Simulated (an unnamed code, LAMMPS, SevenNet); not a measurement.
Lattice parameter a of fluorite CaF2: levels of theory against measurement

Reference value: 5.466 Å (measured, temperature not stated, no zero-point or thermal correction; as tabulated in Råsander and Moram (2015), arXiv:1505.02379).

Q: What do ionic model grimes-caf2, SevenNet-0, LDA, PBE, r²SCAN, PBE0, Hartree–Fock give, and how far is each from the reference?

A: 
```json
[
 {"level (code)": "ionic model grimes-caf2 (rigid ions, LAMMPS)", "value (Å)": "5.492", "difference (%)": "+0.48"},
 {"level (code)": "SevenNet-0", "value (Å)": "5.519", "difference (%)": "+0.97"},
 {"level (code)": "LDA (unnamed code)", "value (Å)": "5.326", "difference (%)": "-2.56"},
 {"level (code)": "PBE (unnamed code)", "value (Å)": "5.511", "difference (%)": "+0.82"},
 {"level (code)": "r²SCAN (unnamed code)", "value (Å)": "5.439", "difference (%)": "-0.49"},
 {"level (code)": "PBE0 (unnamed code)", "value (Å)": "5.464", "difference (%)": "-0.04"},
 {"level (code)": "Hartree–Fock (unnamed code)", "value (Å)": "5.517", "difference (%)": "+0.93"}
]
```

Leaving aside ionic model grimes-caf2 (such potentials are often fitted to it): The reference's temperature isn't stated, so close values are not ranked against it. Off by more than 1.25 %, or 1.75 % on the side where a correction would as a rule narrow the miss (bounds picked here): LDA (-2.56 %).

The measured value isn't corrected to a static lattice, so vibrations enter the comparison. A static lattice is as a rule a little smaller than the measured one.  Cutoffs and k meshes differ between the levels. The unnamed code's density-functional and Hartree–Fock values are scalar-relativistic unless marked +SOC, with PAW data made under PBE.

Empirical potentials (ionic model grimes-caf2) are fitted to chosen data: where that held the value shown, agreement is built in, and what lay outside the fit can be far off. Machine-learned potentials (SevenNet-0) are trained on DFT data: a solid inside that data is no test of them.

Differences are worked out from the printed values.

The unnamed code is an electronic-structure program.
